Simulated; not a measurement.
With plane-wave PAW PBE, TaNO in the monoclinic phase (P2_1/c; Ta on 4e, N on 4e, O on 4e) relaxes to a = 5.004 Å, b = 5.062 Å, c = 5.222 Å, β = 99.7°. Its formation energy from the elements is -1.89 eV/atom, with no fitted shifts.

The Kohn–Sham gap is 1.96 eV (indirect).

Measured, for comparison: gap (eV) 2.50 [optical gap; temperature not stated; as given in Shiyou Chen, Lin-Wang Wang, Applied Physics Letters (2011), arXiv:1110.5603] against 1.96 (no spin–orbit coupling). The calculation is for a static lattice.

The first step of the workflow began from a Materials Project structure, measured or hypothetical; the Crystallography Open Database files this formula in space group No. 14, but the cells were not matched. Whether it is the stable phase at ambient conditions was not checked. The cell was relaxed with PBE under the symmetry of its start; its stability against distortions is not shown here. The run is not spin-polarised. The references are the lowest solids computed at this level, not always the standard phases (solids in place of the gases). Scalar-relativistic: spin–orbit coupling is off unless named, which matters more the heavier the elements.

Potentials: the later of the program's two PAW sets.
